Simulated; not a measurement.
# CH2B (quartet): one geometry, many settings at distance B1–H3 = 1.635 Å

What do other methods and options give for CH2B (quartet) at this geometry, and how long do they take?

The runs use an electronic-structure code, Gaussian basis; the settings change from run to run.

16 further runs of the same task are left out: 1 for a mislabelled method, 11 that didn't finish, 4 set aside as unsound or not needed.

**1. What is computed**

The geometry derives from a PBE0/def2-TZVP stationary point (not a proven minimum). One bond is set to the value named and the two fragments are kept rigid.

4 atoms, charge 0, spin multiplicity 4.

Atoms are counted from 1 here; the program's logs count them from 0.

Bond lengths: B1–C2 1.527 Å, C2–H4 1.092 Å. Angles: B1–C2–H4 134.8°.

**2. MP2 on ROHF/STO-3G**

The input, in.yaml:

```yaml
crystal:
  periodic: [false, false, false]
  atoms:
    - {symbol: B, position_ang: [0.000000, -0.119378, 0.792678]}
    - {symbol: C, position_ang: [0.000000, -0.059120, -0.732972]}
    - {symbol: H, position_ang: [0.000000, 1.238774, 1.702980]}
    - {symbol: H, position_ang: [0.000000, 0.746130, -1.470966]}
basis:
  gaussian: {orbitals: STO-3G, point_charges: [{charge: -0.50, position_ang: [3.898, 0.534, -0.021]}]}
magnetization: {spin_polarized: false, initial_magnetization: 3}
correlation: {method: mp2, electrons: outside_noble_gas}
scf: {lower_state_search: light}
output: {forces: true}
```

Command:

```bash
dft run in.yaml --threads 1 --pin off --events-out ev --progress --plain --max-ram 2393MiB
```

Log:

```text
Functional definition: HF
  name "HF"
  cite "Fock, Z. Phys. 61, 126 (1930) doi:10.1007/BF01340294"
  parent pbe
  exchange = exact_x
  correlation = 0
154 factors; integrals over basis functions are off by at most 7.0e-5 eV
mean field evaluation 1: about -1703.1409 eV, gradient 1.0e1 eV
mean field evaluation 2: about -1703.1735 eV, gradient 1.0e1 eV
mean field evaluation 4: about -1705.0267 eV, gradient 1.8e0 eV
mean field evaluation 8: about -1705.0895 eV, gradient 4.8e-4 eV
mean field -1705.08949591 eV, -62.6608832234 hartree, gradient 2.7e-6 eV, S^2 3.750000; 0 other end points of the search recorded, 0 dependent functions left out
mean field evaluation 16: about -1705.2110 eV, gradient 5.0e-1 eV
2 core orbitals not correlated: weight in the atoms' cores, before any rotation towards them, 1.000 or more for the frozen orbitals, at most 0.000 for the correlated occupied ones
reference -1705.08949591 eV, -62.6608832234 hartree; 6, 3 occupied and 4, 7 virtual orbitals, 154 factors
second order -1.53926924 eV of doubles, -0.04875665 eV of singles
the calculation of the forces begins
Total energy: -1706.67752179 eV, -62.7192420983 hartree
Atom 0 at     0.000000    -0.119378     0.792678 Å, force     0.080118     4.604533     3.491132 eV/Å
Atom 1 at     0.000000    -0.059120    -0.732972 Å, force    -0.042009    -0.556178     0.100810 eV/Å
Atom 2 at     0.000000     1.238774     1.702980 Å, force    -0.046066    -4.642635    -3.332134 eV/Å
Atom 3 at     0.000000     0.746130    -1.470966 Å, force     0.038217     0.607567    -0.249616 eV/Å
Dipole moment:     0.028523    -0.047982    -0.203477 e Å
```

Wall time 0.09 s (1 thread of Arm Neoverse V2, shared host).

**3. CCSD on ROHF/STO-3G**

The input, in.yaml:

```yaml
crystal:
  periodic: [false, false, false]
  atoms:
    - {symbol: B, position_ang: [0.000000, -0.119378, 0.792678]}
    - {symbol: C, position_ang: [0.000000, -0.059120, -0.732972]}
    - {symbol: H, position_ang: [0.000000, 1.238774, 1.702980]}
    - {symbol: H, position_ang: [0.000000, 0.746130, -1.470966]}
basis:
  gaussian: {orbitals: STO-3G}
magnetization: {spin_polarized: false, initial_magnetization: 3}
correlation: {method: ccsd, electrons: outside_noble_gas}
output: {forces: true}
```

Launched as before.

Log:

```text
Functional definition: HF
  name "HF"
  cite "Fock, Z. Phys. 61, 126 (1930) doi:10.1007/BF01340294"
  parent pbe
  exchange = exact_x
  correlation = 0
154 factors; integrals over basis functions are off by at most 7.0e-5 eV
mean field evaluation 1: about -1703.1007 eV, gradient 1.0e1 eV
mean field evaluation 2: about -1703.1331 eV, gradient 1.0e1 eV
mean field evaluation 4: about -1704.9842 eV, gradient 1.8e0 eV
mean field evaluation 8: about -1705.0460 eV, gradient 4.1e-4 eV
mean field evaluation 16: about -1705.0369 eV, gradient 1.4e-1 eV
mean field -1705.04601351 eV, -62.6592852749 hartree, gradient 9.7e-7 eV, S^2 3.750000; 0 other end points of the search recorded, 0 dependent functions left out
mean field evaluation 32: about -1705.1207 eV, gradient 1.4e0 eV
2 core orbitals not correlated: weight in the atoms' cores, before any rotation towards them, 1.000 or more for the frozen orbitals, at most 0.000 for the correlated occupied ones
reference -1705.04601351 eV, -62.6592852749 hartree; 6, 3 occupied and 4, 7 virtual orbitals, 154 factors
second order -1.54153011 eV of doubles, -0.04851658 eV of singles
cycle   1  -2.10367401 eV  change   -5.1e-1 eV  update   7.1e-2
cycle   2  -2.45965555 eV  change   -3.6e-1 eV  update   3.4e-2
cycle   3  -2.47641985 eV  change   -1.7e-2 eV  update   1.0e-2
cycle   4  -2.48835201 eV  change   -1.2e-2 eV  update   5.3e-3
cycle   5  -2.48939523 eV  change   -1.0e-3 eV  update   2.6e-3
cycle   6  -2.48840023 eV  change    1.0e-3 eV  update   1.3e-3
cycle   7  -2.48983593 eV  change   -1.4e-3 eV  update   4.8e-4
cycle   8  -2.48961056 eV  change    2.3e-4 eV  update   1.9e-4
cycle   9  -2.48962188 eV  change   -1.1e-5 eV  update   8.5e-5
cycle  10  -2.48968295 eV  change   -6.1e-5 eV  update   3.4e-5
cycle  11  -2.48970451 eV  change   -2.2e-5 eV  update   1.4e-5
cycle  12  -2.48969214 eV  change    1.2e-5 eV  update   5.8e-6
cycle  13  -2.48968924 eV  change    2.9e-6 eV  update   2.0e-6
cycle  14  -2.48969089 eV  change   -1.6e-6 eV  update   1.0e-6
the calculation of the forces begins
Total energy: -1707.53570440 eV, -62.7507797274 hartree
Atom 0 at     0.000000    -0.119378     0.792678 Å, force     0.000000     3.761181     3.213870 eV/Å
Atom 1 at     0.000000    -0.059120    -0.732972 Å, force    -0.000000    -0.784641     0.261405 eV/Å
Atom 2 at     0.000000     1.238774     1.702980 Å, force    -0.000000    -3.888741    -2.873493 eV/Å
Atom 3 at     0.000000     0.746130    -1.470966 Å, force    -0.000000     0.912201    -0.601782 eV/Å
Dipole moment:     0.000000    -0.024151    -0.189260 e Å
```

Wall time 0.18 s (1 thread of Arm Neoverse V2, shared host).

From the report: correlation -2.4897 eV; T1 0.024; largest double amplitude 0.10.

**4. CCSD on UHF/def2-SVP**

Edit in.yaml of step 3 so:

```diff
@@ -8,5 +8,6 @@
 basis:
-  gaussian: {orbitals: STO-3G}
-magnetization: {spin_polarized: false, initial_magnetization: 3}
-correlation: {method: ccsd, electrons: outside_noble_gas}
+  gaussian: {orbitals: def2-SVP}
+magnetization: {spin_polarized: true, initial_magnetization: 3}
+correlation: {method: ccsd, electrons: valence, diis_vectors: 2}
+scf: {lower_state_search: light}
 output: {forces: true}
```

Launched as before.

Log:

```text
Functional definition: HF
  name "HF"
  cite "Fock, Z. Phys. 61, 126 (1930) doi:10.1007/BF01340294"
  parent pbe
  exchange = exact_x
  correlation = 0
400 factors; integrals over basis functions are off by at most 8.8e-4 eV
mean field evaluation 1: about -1725.1531 eV, gradient 1.0e1 eV
mean field evaluation 2: about -1725.1553 eV, gradient 1.0e1 eV
mean field evaluation 4: about -1726.7347 eV, gradient 1.5e0 eV
mean field evaluation 8: about -1726.7924 eV, gradient 1.4e-1 eV
mean field evaluation 16: about -1726.7756 eV, gradient 7.0e-1 eV
mean field evaluation 32: about -1724.2301 eV, gradient 1.9e-3 eV
mean field evaluation 64: about -1724.2301 eV, gradient 3.9e-3 eV
mean field evaluation 96: about -1722.3817 eV, gradient 8.9e-1 eV
mean field -1726.79352430 eV, -63.4584915553 hartree, gradient 5.5e-6 eV, S^2 3.775605; 1 other end points of the search recorded, 0 dependent functions left out
determinant -1726.79352430 eV, -63.4584915553 hartree, with singles and doubles -1731.56745953 eV, -63.6339304392 hartree
determinant -1724.23007632 eV, -63.3642865797 hartree, with singles and doubles -1728.87706979 eV, -63.5350604397 hartree
2 core orbitals not correlated: weight in the atoms' cores, before any rotation towards them, 1.000 or more for the frozen orbitals, at most 0.000 for the correlated occupied ones
reference -1726.79352430 eV, -63.4584915553 hartree; 6, 3 occupied and 30, 33 virtual orbitals, 400 factors
second order -3.86682716 eV of doubles, -0.00000000 eV of singles
cycle   1  -4.77396585 eV  change   -3.1e-5 eV  update   1.5e-3
cycle   2  -4.77477852 eV  change   -8.1e-4 eV  update   1.1e-3
cycle   3  -4.77470277 eV  change    7.6e-5 eV  update   3.6e-4
cycle   4  -4.77486276 eV  change   -1.6e-4 eV  update   1.5e-4
cycle   5  -4.77500725 eV  change   -1.4e-4 eV  update   6.0e-5
cycle   6  -4.77507211 eV  change   -6.5e-5 eV  update   2.2e-5
cycle   7  -4.77510523 eV  change   -3.3e-5 eV  update   1.3e-5
cycle   8  -4.77511071 eV  change   -5.5e-6 eV  update   7.1e-6
cycle   9  -4.77510462 eV  change    6.1e-6 eV  update   4.1e-6
cycle  10  -4.77510008 eV  change    4.5e-6 eV  update   2.7e-6
cycle  11  -4.77509770 eV  change    2.4e-6 eV  update   1.5e-6
cycle  12  -4.77509633 eV  change    1.4e-6 eV  update   9.6e-7
the calculation of the forces begins
Total energy: -1731.56862062 eV, -63.6339731086 hartree
Atom 0 at     0.000000    -0.119378     0.792678 Å, force     0.000000     2.594839     2.127313 eV/Å
Atom 1 at     0.000000    -0.059120    -0.732972 Å, force     0.000000     0.027734     0.066440 eV/Å
Atom 2 at     0.000000     1.238774     1.702980 Å, force     0.000000    -2.767088    -2.016899 eV/Å
Atom 3 at     0.000000     0.746130    -1.470966 Å, force    -0.000000     0.144514    -0.176854 eV/Å
Dipole moment:    -0.000000     0.082335    -0.317342 e Å
```

Wall time 1.6 s (1 thread of Arm Neoverse V2, shared host).

From the report: ⟨S²⟩ of the determinant 3.776 (pure quartet: 3.75); correlation -4.7751 eV; T1 0.023; largest double amplitude 0.05.

**5. HF/def2-mTZVP**

Edit in.yaml of step 4 so:

```diff
@@ -8,6 +8,5 @@
 basis:
-  gaussian: {orbitals: def2-SVP}
+  gaussian: {orbitals: def2-mTZVP}
 magnetization: {spin_polarized: true, initial_magnetization: 3}
-correlation: {method: ccsd, electrons: valence, diis_vectors: 2}
-scf: {lower_state_search: light}
-output: {forces: true}
+hamiltonian: {xc: hf}
+output: {orbitals: {seedname: orbitals}}
```

Same command.

Log:

```text
Functional definition: HF
  name "HF"
  cite "Fock, Z. Phys. 61, 126 (1930) doi:10.1007/BF01340294"
  parent pbe
  exchange = exact_x
  correlation = 0
424 factors; integrals over basis functions are off by at most 1.1e-3 eV
mean field evaluation 1: about -1726.7297 eV, gradient 1.1e1 eV
mean field evaluation 2: about -1726.7352 eV, gradient 1.1e1 eV
mean field evaluation 4: about -1728.4208 eV, gradient 2.0e0 eV
mean field evaluation 8: about -1728.5106 eV, gradient 1.5e-1 eV
mean field -1728.51185612 eV, -63.5216390850 hartree, gradient 1.9e-5 eV, S^2 3.779319; 0 other end points of the search recorded, 0 dependent functions left out
reference -1728.51185612 eV, -63.5216390850 hartree; 8, 5 occupied and 36, 39 virtual orbitals, 424 factors
Total energy: -1728.51185612 eV, -63.5216390850 hartree
```

Wall time 0.18 s (1 thread of Arm Neoverse V2, shared host).

From the report: ⟨S²⟩ of the determinant 3.779 (pure quartet: 3.75).

**6. CASSCF(7,5)/def2-SVP**

Edit in.yaml of step 5 so:

```diff
@@ -8,5 +8,5 @@
 basis:
-  gaussian: {orbitals: def2-mTZVP}
-magnetization: {spin_polarized: true, initial_magnetization: 3}
-hamiltonian: {xc: hf}
-output: {orbitals: {seedname: orbitals}}
+  gaussian: {orbitals: def2-SVP}
+magnetization: {spin_polarized: false, initial_magnetization: 3}
+correlation: {active_space: {window: {electrons: 7, orbitals: 5}}}
+output: {forces: true}
```

Same command.

Log:

```text
Functional definition: HF
  name "HF"
  cite "Fock, Z. Phys. 61, 126 (1930) doi:10.1007/BF01340294"
  parent pbe
  exchange = exact_x
  correlation = 0
400 factors; integrals over basis functions are off by at most 8.8e-4 eV
mean field evaluation 1: about -1724.9745 eV, gradient 1.1e1 eV
mean field evaluation 2: about -1724.9762 eV, gradient 1.1e1 eV
mean field evaluation 4: about -1726.5867 eV, gradient 1.6e0 eV
mean field evaluation 8: about -1726.6370 eV, gradient 7.6e-4 eV
mean field -1726.63699821 eV, -63.4527393276 hartree, gradient 1.9e-6 eV, S^2 3.750000; 0 other end points of the search recorded, 0 dependent functions left out
reference -1726.63699821 eV, -63.4527393276 hartree; 8, 5 occupied and 30, 33 virtual orbitals, 400 factors
state -1726.63764292 eV, -63.4527630201 hartree
the calculation of the forces begins
Total energy: -1726.63764292 eV, -63.4527630201 hartree
Atom 0 at     0.000000    -0.119378     0.792678 Å, force     0.000000     3.235110     2.370990 eV/Å
Atom 1 at     0.000000    -0.059120    -0.732972 Å, force     0.000000     0.242696    -0.284514 eV/Å
Atom 2 at     0.000000     1.238774     1.702980 Å, force    -0.000000    -3.296269    -2.307797 eV/Å
Atom 3 at     0.000000     0.746130    -1.470966 Å, force    -0.000000    -0.181537     0.221321 eV/Å
Dipole moment:    -0.000000     0.030066    -0.312597 e Å
```

It took 0.6 s on 1 thread of Arm Neoverse V2, shared host.

From the report: 10 determinants; active occupations 2.00, 2.00, 1.00, 1.00, 1.00.

[end of part 1 of 2]
